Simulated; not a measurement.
According to LDA in a plane-wave PAW code, Cr in the bcc (W type) structure (Im-3m) relaxes to a = 2.788 Å.

Electronic character: metallic (no gap). The magnetic state found is non-magnetic (starting moments vanished).

An equation-of-state fit gives a bulk modulus of 301 GPa. The relaxed-ion elastic constants in GPa are C11 = 566, C12 = 168, C44 = 103. The elastic constants imply a Debye temperature near 619 K.

Measured, for comparison: a (Å) 2.877 [static lattice; 0 K; as given in H. Levämäki, M. P. J. Punkkinen, K. Kokko et al., Physical Review B (2014), arXiv:1402.3671] against 2.788; B₀ (GPa) 194 [static lattice; 0 K; sources disagree; as given in H. Levämäki, M. P. J. Punkkinen, K. Kokko et al., Physical Review B (2014), arXiv:1402.3671] against 301; C11 (GPa) 394 [0 K or low temperature; 4 K; as given in Baptiste Bienvenu, Chu Chun Fu, Emmanuel Clouet, Acta Materialia (2020), arXiv:2105.09651] against 566. The calculation is for a static lattice.

Symmetry was held in the LDA relaxation. The workflow began spin-polarised and lost its moments. Textbook magnetic order: a spin-density-wave antiferromagnet. As this level gives no gap, shear constants depend on the k-mesh and smearing (Fermi–Dirac, 0.1 eV here).

Potentials: the later of the program's two PAW sets.
